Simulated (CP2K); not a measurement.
# C2H5F (SMILES CCF) at B3LYP/6-31G(d) (spherical functions)

Aim: the energy change on altering one bond length of C2H5F at B3LYP/6-31G* (spherical functions), from 2 runs. 

Program for the calculation: CP2K 2026.2.

1 further run of the same task is left out (set aside as unsound or not needed).

**Measured values to compare with.**

From NIST CCCBDB, for the gas: dipole moment 1.96 D.

The results are compared with them further down.

### Step 1. The structure to begin with

C2H5F: 8 atoms, total charge 0, spin state singlet. SMILES: `CCF`. The shape is that of a PBE0-D4/def2-TZVP optimisation.

Bond lengths: C1–C2 1.504 Å, C2–F3 1.386 Å, C1–H4 1.093 Å, C1–H5 1.092 Å, C1–H6 1.091 Å, C2–H7 1.094 Å, C2–H8 1.094 Å. Some angles: C1–C2–F3 110.1°, C1–C2–H7 111.6°, C1–C2–H8 111.6°, F3–C2–H7 107.4°, F3–C2–H8 107.4°, C2–C1–H4 109.9°, C2–C1–H5 110.8°, C2–C1–H6 110.8°, H7–C2–H8 108.6°, H4–C1–H5 108.4°.

### Step 2. A single-point energy at B3LYP/6-31G(d) (spherical functions)

mol.inp reads:

```
&global
    project mol
    run_type ENERGY
    print_level MEDIUM
&end global
&force_eval
    method QUICKSTEP
    &dft
        basis_set_file_name ./6_31gs.basis
        potential_file_name POTENTIAL
        &qs
            method GAPW
            eps_default 1.0E-10
        &end qs
        &mgrid
            cutoff 280
            rel_cutoff 50
            ngrids 4
        &end mgrid
        &poisson
            periodic NONE
            poisson_solver WAVELET
        &end poisson
        &scf
            scf_guess ATOMIC
            eps_scf 1.0E-06
            max_scf 30
            &ot
                minimizer DIIS
                preconditioner FULL_ALL
            &end ot
            &outer_scf
                eps_scf 1.0E-06
                max_scf 8
            &end outer_scf
        &end scf
        &xc
            &xc_functional
                &hyb_gga_xc_b3lyp
                &end hyb_gga_xc_b3lyp
            &end xc_functional
            &hf
                fraction 0.2
                &screening
                    eps_schwarz 1.0E-10
                &end screening
                &memory
                    max_memory 1050
                &end memory
            &end hf
        &end xc
        &print
            &moments
                periodic F
                reference COM
                max_moment 1
            &end moments
            &mo_cubes
                nlumo 3
                nhomo -1
                write_cube F
            &end mo_cubes
            &lowdin ON
            &end lowdin
            &hirshfeld OFF
            &end hirshfeld
        &end print
    &end dft
    &subsys
        &cell
            abc 13.1 13.1 13.1
            periodic NONE
        &end cell
        &coord
            UNIT bohr
            C     -0.8157948     1.0712857    -0.5000215
            C      0.7150724    -1.1321349     0.4355819
            F      3.1431815    -0.3522449     1.0327353
            H     -2.7285756     0.4486210    -0.9686736
            H      0.0351489     1.8868915    -2.1928382
            H     -0.9454300     2.5379022     0.9444851
            H      0.8768329    -2.6106566    -1.0011769
            H     -0.1063916    -1.9577563     2.1444612
        &end coord
        &topology
            &center_coordinates
            &end center_coordinates
        &end topology
        &kind C
            basis_set 6-31Gs
            potential ALL
            lebedev_grid 194
            radial_grid 100
        &end kind
        &kind F
            basis_set 6-31Gs
            potential ALL
            lebedev_grid 194
            radial_grid 100
        &end kind
        &kind H
            basis_set 6-31Gs
            potential ALL
            lebedev_grid 194
            radial_grid 100
        &end kind
    &end subsys
&end force_eval
```

Run with:

```console
$ OMP_NUM_THREADS=1 cp2k.psmp -i mol.inp -o mol.out
```

Log:

```text
CP2K| version string:                                       CP2K version 2026.2
[...]
 GLOBAL| Method name                                                        CP2K
[...]
 GLOBAL| Run type                                                         ENERGY
[...]
 DFT| Spin restricted Kohn-Sham (RKS) calculation                            RKS
 DFT| Multiplicity                                                             1
[...]
 DFT| Charge                                                                   0
[...]
 FUNCTIONAL| HYB_GGA_XC_B3LYP:
[...]
 QS| Method:                                                                GAPW
[...]
 QS| Density cutoff [a.u.]:                                                140.0
[...]
 QS| Relative density cutoff [a.u.]:                                        25.0
[...]
                             - Atoms:                                          8
[...]
                             - Spherical basis functions:                     52
[...]
 Number of electrons:                                                         26
[...]
     1 OT DIIS     0.15E+00    4.3     0.22739547      -174.6947927161 -1.75E+02
[...]
    17 OT DIIS     0.15E+00    2.8     0.00000062      -179.0530095865 -2.41E-10
  *** SCF run converged in    17 steps ***
[...]
  Overlap energy of the core charge distribution:               0.00000417932745
  Self energy of the core charge distribution:               -169.84125271724756
  Core Hamiltonian energy:                                    -16.59100400120079
  Hartree energy:                                              46.01425484427030
  Exchange-correlation energy:                                 -7.49150372778660
  Hartree-Fock Exchange energy:                                -4.44862920424993
[...]
                     Mulliken Population Analysis
 #  Atom  Element  Kind  Atomic population                           Net charge
       1     C        1          6.474075                             -0.474075
       2     C        1          5.904295                              0.095705
       3     F        2          9.344791                             -0.344791
       4     H        3          0.855169                              0.144831
       5     H        3          0.837943                              0.162057
       6     H        3          0.837918                              0.162082
       7     H        3          0.872895                              0.127105
       8     H        3          0.872913                              0.127087
 # Total charge                             26.000000                 -0.000000
[...]
  Dipole moment [Debye]
    X= -0.1611034E+01 Y= -0.3236697E+00 Z= -0.4364039E+00  Total=      1.7001881
[...]
 WARNING : did not converge in ot_eigensolver
 number of iterations          299  exceeded maximum
 current gradient / target gradient   4.4236495047355886E-005  /    1.0000000000000001E-005
[...]
 HOMO - LUMO gap [eV] :   11.512826
 ENERGY| Total FORCE_EVAL ( QS ) energy [hartree]           -179.053009586483654
[...]
```

Wall time 52 s (1 thread of Arm Neoverse V1, shared host); peak memory 0.97 GiB.

### Step 3. The distorted shape, same level

calc.inp reads:

```
&FORCE_EVAL
    METHOD QUICKSTEP
    &DFT
        BASIS_SET_FILE_NAME ./6_31gs.basis
        POTENTIAL_FILE_NAME POTENTIAL
        &QS
            METHOD GAPW
            EPS_DEFAULT 1.0E-10
        &END QS
        &MGRID
            CUTOFF 280
            REL_CUTOFF 50
            NGRIDS 4
        &END MGRID
        &POISSON
            PERIODIC NONE
            POISSON_SOLVER WAVELET
        &END POISSON
        &SCF
            SCF_GUESS ATOMIC
            EPS_SCF 1.0E-07
            MAX_SCF 100
            ADDED_MOS 10
            &DIAGONALIZATION
                ALGORITHM STANDARD
            &END DIAGONALIZATION
            &MIXING
                METHOD DIRECT_P_MIXING
                ALPHA 0.4
            &END MIXING
        &END SCF
        &XC
            &XC_FUNCTIONAL
                &HYB_GGA_XC_B3LYP
                &END HYB_GGA_XC_B3LYP
            &END XC_FUNCTIONAL
            &HF
                FRACTION 0.2
                &SCREENING
                    EPS_SCHWARZ 1.0E-10
                &END SCREENING
                &MEMORY
                    MAX_MEMORY 1050
                &END MEMORY
            &END HF
        &END XC
        &PRINT
            &MOMENTS
                PERIODIC F
                REFERENCE COM
                MAX_MOMENT 1
            &END MOMENTS
            &MO ON
                ENERGIES T
                OCCUPATION_NUMBERS T
                NDIGITS 6
                &EACH
                    QS_SCF 0
                &END EACH
                ADD_LAST NUMERIC
            &END MO
            &LOWDIN ON
            &END LOWDIN
            &HIRSHFELD OFF
            &END HIRSHFELD
        &END PRINT
    &END DFT
    &SUBSYS
        &CELL
            ABC 13.1 13.1 13.1
            PERIODIC NONE
        &END CELL
        &COORD
            UNIT bohr
            C     -1.2412345     0.6635150     0.3463207
            C      0.2896327    -1.5399057     1.2819241
            F      2.7177418    -0.7600157     1.8790775
            H     -3.1540153     0.0408502    -0.1223314
            H      0.0351489     1.8868915    -2.1928382
            H     -1.3708697     2.1301314     1.7908273
            H      0.4513932    -3.0184274    -0.1548347
            H     -0.5318313    -2.3655270     2.9908034
        &END COORD
        &TOPOLOGY
            &CENTER_COORDINATES
            &END CENTER_COORDINATES
        &END TOPOLOGY
        &KIND C
            BASIS_SET 6-31Gs
            POTENTIAL ALL
            LEBEDEV_GRID 194
            RADIAL_GRID 100
        &END KIND
        &KIND F
            BASIS_SET 6-31Gs
            POTENTIAL ALL
            LEBEDEV_GRID 194
            RADIAL_GRID 100
        &END KIND
        &KIND H
            BASIS_SET 6-31Gs
            POTENTIAL ALL
            LEBEDEV_GRID 194
            RADIAL_GRID 100
        &END KIND
    &END SUBSYS
&END FORCE_EVAL

&GLOBAL
    PROJECT_NAME calc
    RUN_TYPE ENERGY
    PRINT_LEVEL MEDIUM
&END GLOBAL
```

Run with:

```console
$ OMP_NUM_THREADS=1 cp2k.psmp -i calc.inp > calc.out 2>&1
```

Log, shortened:

```text
CP2K| version string:                                       CP2K version 2026.2
[...]
 GLOBAL| Method name                                                        CP2K
[...]
 GLOBAL| Run type                                                         ENERGY
[...]
 DFT| Spin restricted Kohn-Sham (RKS) calculation                            RKS
 DFT| Multiplicity                                                             1
[...]
 DFT| Charge                                                                   0
[...]
 FUNCTIONAL| HYB_GGA_XC_B3LYP:
[...]
 QS| Method:                                                                GAPW
[...]
 QS| Density cutoff [a.u.]:                                                140.0
[...]
 QS| Relative density cutoff [a.u.]:                                        25.0
[...]
                             - Atoms:                                          8
[...]
                             - Spherical basis functions:                     52
[...]
 Number of electrons:                                                         26
[...]
     1 P_Mix/Diag. 0.40E+00    4.3     0.50318942      -179.2171469017 -1.79E+02
[...]
    15 DIIS/Diag.  0.60E-07    2.8     0.00000002      -178.9790113544 -1.14E-13
  *** SCF run converged in    15 steps ***
[...]
  Overlap energy of the core charge distribution:               0.00000333643536
  Self energy of the core charge distribution:               -169.84125271724756
  Core Hamiltonian energy:                                    -16.90299944156921
  Hartree energy:                                              46.29981204326329
  Exchange-correlation energy:                                 -7.39064868939041
  Hartree-Fock Exchange energy:                                -4.41826305338270
[...]
                     Mulliken Population Analysis
 #  Atom  Element  Kind  Atomic population                           Net charge
       1     C        1          6.375564                             -0.375564
       2     C        1          5.902503                              0.097497
       3     F        2          9.340566                             -0.340566
       4     H        3          0.846496                              0.153504
[...]
  Dipole moment [Debye]
    X= -0.1789992E+01 Y= -0.6454699E+00 Z=  0.7731449E-01  Total=      1.9043847
 ENERGY| Total FORCE_EVAL ( QS ) energy [hartree]           -178.979011354420891
[...]
```

Run time: 45 s. Hardware: 1 thread of Arm Neoverse V1, shared host; peak memory 0.97 GiB.

### Step 4. What came out

At B3LYP/6-31G* (spherical functions):

```
                                                         quantity          value
                                        first shape: total energy  -179.05301 Eh
                                       first shape: dipole moment         1.70 D
                                         first shape: HOMO energy       -8.72 eV
                                         first shape: LUMO energy        2.80 eV
                                       first shape: HOMO–LUMO gap       11.51 eV
                                    distorted shape: total energy  -178.97901 Eh
                                   distorted shape: dipole moment         1.90 D
                                     distorted shape: HOMO energy       -8.32 eV
                                     distorted shape: LUMO energy       -0.07 eV
                                   distorted shape: HOMO–LUMO gap        8.25 eV
energy change with the C1–H5 bond stretched from 1.092 to 1.637 Å       2.014 eV
```

What this shows: With the C1–H5 bond stretched from 1.092 to 1.637 Å the energy rises by 2.01 eV (46 kcal/mol). The first shape isn't relaxed at this level, so the change isn't measured from a minimum. Experiment gives 1.96 D for the dipole moment (NIST CCCBDB), so the computed value is 0.26 D (13 %) too low.
